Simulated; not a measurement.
**Question.** SnSe2 (CdI2 type, P-3m1) is relaxed with DFT-r²SCAN+D4 with PAW potentials. What lattice parameters of the conventional cell result?

**Answer.** a = 3.829 Å, c = 6.285 Å.

**Question.** Is it a metal or does it have a gap at this level?

**Answer.** A gap of 0.96 eV, indirect.

Measured, for comparison: gap (eV) 0.98 [indirect; temperature not stated; as given in Joseph M. Gonzalez, Ivan I. Oleynik, Physical review. B. (2016), arXiv:1609.04381] against 0.96; c (Å) 6.140 [temperature not stated; as given in Joseph M. Gonzalez, Ivan I. Oleynik, Physical review. B. (2016), arXiv:1609.04381] against 6.285. The calculation is for a static lattice.

The r²SCAN+D4 relaxation kept the symmetry of its start; of distortions, only those at the zone centre were tested. Scalar-relativistic: spin–orbit coupling is off unless named, which matters more the heavier the elements.

Potentials: the later of the program's two PAW sets.
